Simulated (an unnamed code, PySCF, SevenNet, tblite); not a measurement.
How well does each level of theory give the cohesive energy of zinc-blende AlSb?

Reference value: 3.31 eV/atom (measured, zero-point energy (9/8 kB θD) added and atomic spin-orbit splittings removed, spin-orbit-averaged atoms; as tabulated in Paulus et al. (1996), arXiv:cond-mat/9605064).

| level (code) | value (eV/atom) | cell (Å³/atom) | error (eV/atom) |
|---|---|---|---|
| GFN1-xTB (tblite) | 6.31 | 26.01 | +3.00 |
| SevenNet-l3i5 | 3.12 | 30.33 | -0.19 |
| LDA (unnamed code) | 3.98 | 28.47 | +0.67 |
| PBE (PySCF) | 3.10 ± 0.05 | 30.43 | -0.21 |
| PBEsol (unnamed code) | 3.58 | 29.18 | +0.27 |
| RPBE (unnamed code) | 2.89 | 30.92 | -0.42 |
| PBE-D3(BJ) (unnamed code) | 3.55 | 29.06 | +0.24 |
| r²SCAN (unnamed code) | 3.34 | 29.46 | +0.03 |
| HSE06 (unnamed code) | 3.25 | 29.35 | -0.06 |
| r²SCAN0 (unnamed code) | 3.29 | 28.98 | -0.02 |
| r²SCANh (unnamed code) | 3.32 | 29.26 | +0.01 |
| Hartree–Fock (unnamed code) | 1.91 | 30.44 | -1.40 |

Leaving aside GFN1-xTB (doubt noted below), SevenNet-l3i5 (doubt noted below): Once the reference is moved by up to 0.10 eV/atom (a margin picked here for doubts on the reference and the settings) and values within 0.03 eV/atom count as equal, the nearest can be r²SCANh (+0.01 eV/atom), r²SCAN0 (-0.02 eV/atom), r²SCAN (+0.03 eV/atom) or HSE06 (-0.06 eV/atom). Of all the levels not left aside, Hartree–Fock (-1.40 eV/atom) misses by most.

Free atoms are spin-polarised, in the lowest state found; at levels without +SOC their spin–orbit coupling is left out.  A ± on a computed value is a rough bar: the spread of its extrapolation, a floor set from checks against published values, or a statistical error. Density-functional levels without +SOC have no spin–orbit coupling, which shifts binding energies of heavy elements. GFN1-xTB: the free atoms are run in the same model without spin. GFN1-xTB: the method was fitted mainly to molecules. GFN1-xTB: the run uses a supercell at the zone centre in place of a k mesh. SevenNet-l3i5: free atoms can lie outside what these potentials were trained on. Each level is taken at its own relaxed cell. Cutoffs and k meshes differ between the levels. The unnamed code's density-functional and Hartree–Fock values are scalar-relativistic unless marked +SOC, with PAW data made under PBE.

Machine-learned potentials (SevenNet-l3i5) are trained on DFT data: a solid inside that data is no test of them.

Differences are worked out from the printed values.

The unnamed code is a first-principles code.
